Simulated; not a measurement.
Given:

Mg₂Sn:
```cif
data_Mg8Sn4
_chemical_formula_sum 'Mg8 Sn4'
_space_group_name_H-M_alt 'Fm-3m'
_space_group_IT_number 225
_space_group_name_Hall '-F 4 2 3'
_cell_length_a 6.81647
_cell_length_b 6.81647
_cell_length_c 6.81647
_cell_angle_alpha 90.000
_cell_angle_beta 90.000
_cell_angle_gamma 90.000
loop_
_atom_site_label
_atom_site_type_symbol
_atom_site_symmetry_multiplicity
_atom_site_Wyckoff_symbol
_atom_site_fract_x
_atom_site_fract_y
_atom_site_fract_z
_atom_site_occupancy
Mg1 Mg 8 c 0.25000 0.25000 0.25000 1
Sn1 Sn 4 a 0.00000 0.00000 0.00000 1
```
(The calculation used a cell of 3 atoms; values per cell refer to that cell.)

This is the PBE-relaxed structure.

Task: All from the unnamed program at the PBE level (PAW), unless another level is named. Predict the density of states at the Fermi level.

Result: 0.06 states/eV per atom (mean over ±0.08 eV).

Task: What about the formation energy from the elements (no fitted shifts)?

Result: -18 kJ/mol of atoms.

Task: What about the gap with spin–orbit coupling?

Result: none (metallic).

Symmetry was held in the PBE relaxation; of distortions, only those at the zone centre were tested. The measured gap is 0.36 eV (indirect, Γ–X; temperature not stated; as given in Byungki Ryu, Sungjin Park, Eun-Ae Choi et al., Journal of the Korean Physical Society (2019), arXiv:1905.06140), which this level misses. The references are the lowest solids computed at this level, not always the standard phases. Spin–orbit coupling is left out wherever it is not named.

Potentials: the later of the program's two PAW sets.
